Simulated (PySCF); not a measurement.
# PBE/aug-cc-pVTZ run of AlCl (aluminium monochloride)

Aim: the vertical singlet–triplet gap of AlCl (aluminium monochloride) at PBE/aug-cc-pVTZ, from 2 runs. The job is set up through a Python script.

Program for the calculation: PySCF 2.14.0.

1 further run of the same task is left out (set aside as unsound or not needed). Runs told in other sessions of the task aren't counted.

**What is known from experiment.**

For the free AlCl molecule, ultraviolet absorption in laser-ablated gas cooled by helium puts the A¹Π(v′=0) ← X¹Σ⁺(v=0) Q branch of Al³⁵Cl, a peak of overlapping lines, at 38237.4877 ± 0.0005 cm⁻¹ [1]. Laser-induced fluorescence in a cryogenic buffer-gas beam used the same Q transitions, at a nominal wavelength of 261.5 nm [2]. A Dunham fit to the absorption data, which cover only the 0–0 and 1–1 bands, gives a minimum-to-minimum energy Tₑ of 38253.22 ± 0.02 cm⁻¹ [1]. The Q-branch peak lies about 16 cm⁻¹ below this, chiefly because the zero-point energy is smaller in the A state.

For the A state, the fit gives harmonic frequencies ωₑ of 452.54 ± 0.05 cm⁻¹ (Al³⁵Cl) and 447.19 ± 0.05 cm⁻¹ (Al³⁷Cl) [1]; anharmonicity puts the fundamentals about 11 cm⁻¹ lower. The rotational constants Bₑ are 0.24535 ± 0.00002 and 0.23958 ± 0.00002 cm⁻¹, respectively [1]. The equilibrium bond length is reported as 2.1220 Å [1], but Bₑ implies a bond about 0.002 Å longer, so the third decimal is doubtful.

For the a³Π₁ state, two experimental Tₑ values quoted from earlier work are 24593.84 and 24855.46 cm⁻¹ [1]. Their difference is close to the zero-point energy of the triplet state, so the higher value may refer to its v=0 level, counted from the ground-state minimum, rather than to its own minimum. The same two experiments give a³Π₁–a³Π₀ splittings of 65.84 and 62.36 cm⁻¹, and a³Π₂–a³Π₁ splittings of 64.16 and 64.29 cm⁻¹ [1]; the spread is thus much larger for the lower interval.

Sources

[1] "Spectroscopy on the $A^1\Pi \leftarrow X^1\Sigma^+$ Transition of Buffer-Gas Cooled AlCl" (2021, arXiv:2105.01211)
[2] "Low Duty Cycle Pulsed UV Technique for Spectroscopy of Aluminum Monochloride" (2024, arXiv:2406.03483)

The runs below aren't set against these values.

**1. Starting point**

AlCl has 2 atoms, charge 0, and is taken as a singlet. SMILES: `[Al][Cl]`. Geometry: the measured bond length.

Bond lengths: Al1–Cl2 2.130 Å.

**2. The energy at PBE/aug-cc-pVTZ**

Contents of run.py:

```python
from pyscf import gto, dft

system = gto.M(
    atom='Al 0.000000 0.000000 0.000000; Cl 0.000000 0.000000 2.130113',
    max_memory=1860,
    basis='aug-cc-pvtz',
    verbose=3,
)

myscf = dft.RKS(system)
myscf.xc = 'pbe'
myscf.conv_tol = 1e-10
myscf.grids.level = 5
myscf.kernel()
if not myscf.converged:
    myscf = myscf.newton().run(myscf.mo_coeff, myscf.mo_occ)

e_tot = myscf.e_tot
print(f'total energy: {e_tot:.8f} hartree')
```

The run is started by

```bash
$ OMP_NUM_THREADS=1 python run.py
```

Standard output:

```text
converged SCF energy = -702.387072642415
total energy: -702.38707264 hartree
```

Run time: 6.6 s. Hardware: 1 thread of Arm Neoverse V2, shared host; peak memory 0.47 GiB.

**3. The triplet**

Contents of job.py:

```python
from pyscf import gto, dft

molecule = gto.M(
    atom='Al 0.000000 0.000000 0.000000; Cl 0.000000 0.000000 2.130113',
    max_memory=1860,
    basis='aug-cc-pvtz',
    verbose=4,
    spin=2,
)

mf = dft.UKS(molecule)
mf.xc = 'pbe'
mf.conv_tol = 1e-10
mf.grids.level = 5
mf.kernel()
if not mf.converged:
    mf = mf.newton().run(mf.mo_coeff, mf.mo_occ)

energy = mf.e_tot
print(f'total energy: {energy:.8f} hartree')
```

The run is started by

```bash
$ OMP_NUM_THREADS=1 python job.py
```

Standard output:

```text
PySCF version 2.14.0

[INPUT] num. atoms = 2
[INPUT] num. electrons = 30
[INPUT] charge = 0
[INPUT] spin (= nelec alpha-beta = 2S) = 2
[INPUT] symmetry False subgroup None
[INPUT] Mole.unit = angstrom
[INPUT] Symbol           X                Y                Z      unit          X                Y                Z       unit  Magmom
[INPUT]  1 Al     0.000000000000   0.000000000000   0.000000000000 AA    0.000000000000   0.000000000000   0.000000000000 Bohr   0.0
[INPUT]  2 Cl     0.000000000000   0.000000000000   2.130113000000 AA    0.000000000000   0.000000000000   4.025330184376 Bohr   0.0

nuclear repulsion = 54.9023284742734
number of shells = 26
number of NR pGTOs = 150
number of NR cGTOs = 100
basis = aug-cc-pvtz
ecp = {}

******** <class 'pyscf.dft.uks.UKS'> ********
method = UKS
initial guess = minao
damping factor = 0
level_shift factor = 0
DIIS = <class 'pyscf.scf.diis.CDIIS'>
diis_start_cycle = 1
diis_space = 8
diis_damp = 0
SCF conv_tol = 1e-10
SCF conv_tol_grad = None
SCF max_cycles = 50
direct_scf = True
direct_scf_tol = 1e-13
number electrons alpha = 16  beta = 14
XC library pyscf.dft.libxc version 7.0.0
    S. Lehtola, C. Steigemann, M. J.T. Oliveira, and M. A.L. Marques.,  SoftwareX 7, 1–5 (2018)
XC functionals = pbe
    J. P. Perdew, K. Burke, and M. Ernzerhof.,  Phys. Rev. Lett. 77, 3865 (1996)
    J. P. Perdew, K. Burke, and M. Ernzerhof.,  Phys. Rev. Lett. 78, 1396 (1997)
    J. P. Perdew, K. Burke, and M. Ernzerhof.,  Phys. Rev. Lett. 77, 3865 (1996)
    J. P. Perdew, K. Burke, and M. Ernzerhof.,  Phys. Rev. Lett. 78, 1396 (1997)
radial grids:
    Treutler-Ahlrichs [JCP 102, 346 (1995); DOI:10.1063/1.469408] (M4) radial grids

becke partition: Becke, JCP 88, 2547 (1988); DOI:10.1063/1.454033
pruning grids: <function nwchem_prune>
grids dens level: 5
symmetrized grids: False
atomic radii adjust function: <function treutler_atomic_radii_adjust>
small_rho_cutoff = 0
Set gradient conv threshold to 1e-05
tot grids = 86096
init E= -702.393903267302

[... the frontier-level lines of each cycle are left out ...]



cycle= 1 E= -702.24427571028  delta_E= 0.15  |g|= 0.225  |ddm|= 0.994


cycle= 2 E= -702.035184986469  delta_E= 0.209  |g|= 0.593  |ddm|= 0.69


cycle= 3 E= -702.281762320664  delta_E= -0.247  |g|= 0.0426  |ddm|= 0.466


cycle= 4 E= -702.282255322968  delta_E= -0.000493  |g|= 0.0224  |ddm|= 0.0438


cycle= 5 E= -702.282559348519  delta_E= -0.000304  |g|= 0.00529  |ddm|= 0.0175


cycle= 6 E= -702.282574673296  delta_E= -1.53e-05  |g|= 0.000512  |ddm|= 0.00443


cycle= 7 E= -702.282574807687  delta_E= -1.34e-07  |g|= 0.00021  |ddm|= 0.000948


cycle= 8 E= -702.282574856661  delta_E= -4.9e-08  |g|= 1.34e-05  |ddm|= 0.000351


cycle= 9 E= -702.282574856866  delta_E= -2.05e-10  |g|= 3.44e-06  |ddm|= 2.86e-05


cycle= 10 E= -702.282574856875  delta_E= -9.55e-12  |g|= 5.59e-07  |ddm|= 5.33e-06


Extra cycle  E= -702.282574856877  delta_E= -1.71e-12  |g|= 2.01e-07  |ddm|= 2.51e-06
converged SCF energy = -702.282574856877  <S^2> = 2.0016369  2S+1 = 3.001091
total energy: -702.28257486 hartree
```

It took 12 s on 1 thread of Arm Neoverse V2, shared host; peak memory 0.48 GiB.

**4. Summary of results**

Level: PBE/aug-cc-pVTZ.

| quantity | value |
| --- | --- |
| singlet: total energy | -702.38707 Eh |
| singlet: dipole moment | 1.42 D |
| singlet: HOMO energy | -6.06 eV |
| singlet: LUMO energy | -2.39 eV |
| singlet: HOMO–LUMO gap | 3.68 eV |
| triplet: total energy | -702.28257 Eh |
| triplet: dipole moment | 1.48 D |
| triplet: HOMO energy (highest over α and β) | -3.40 eV |
| triplet: ⟨S²⟩ | 2.002 |
| vertical energy of the triplet above the singlet | 2.844 eV |

In words: At this shape the triplet lies 2.84 eV (66 kcal/mol) above the singlet.
